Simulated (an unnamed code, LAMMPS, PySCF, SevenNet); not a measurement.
# Ladder of methods for the lattice constant a of rock-salt LiF

Reference value: 3.972 Å (measured, static lattice: zero-point anharmonic expansion removed, our sources range from 3.964 to 3.974; as tabulated in Mejia-Rodriguez and Trickey (2018), arXiv:1807.09216).

```
level (code)                                     value (Å)
--------------------------------------------  ------------
ionic model catlow1977 (shell model, LAMMPS)         3.915
SevenNet-l3i5                                        4.085
LDA (unnamed code)                                           ___
PBE (unnamed code)                                         4.068
r²SCAN (unnamed code)                                      3.990
MP2 (PySCF)                                   4.033 ± 0.02
CCSD(T) (PySCF)                                        ___
```

**Question.** Complete the blanks.

**Answer.** 
- LDA (unnamed code), value (Å): 3.909
- CCSD(T) (PySCF), value (Å): 4.013 ± 0.02

Errors against the reference: ionic model catlow1977 -1.44 %, SevenNet-l3i5 +2.84 %, LDA -1.59 %, PBE +2.42 %, r²SCAN +0.45 %, MP2 +1.54 %, CCSD(T) +1.03 %.

Of the ranked levels r²SCAN (+0.45 %) comes nearest. Among them SevenNet-l3i5 (+2.84 %) misses by most. Within 2 %: ionic model catlow1977, LDA, r²SCAN, MP2, CCSD(T).

A ± on a computed value is a rough bar: the spread of its extrapolation, a floor set from checks against published values, or a statistical error. MP2 and CCSD(T) leave the Li 1s shell uncorrelated here; the bars don't cover this, and part of their misses may come from it. Cutoffs differ between the levels. The unnamed code's density-functional and Hartree–Fock values are scalar-relativistic unless marked +SOC, with PAW data made under PBE.

Empirical potentials (ionic model catlow1977) are fitted to chosen data: where that held the value shown, agreement is built in, and what lay outside the fit can be far off. Machine-learned potentials (SevenNet-l3i5) are trained on DFT data: a solid inside that data is no test of them.

Differences are worked out from the printed values.
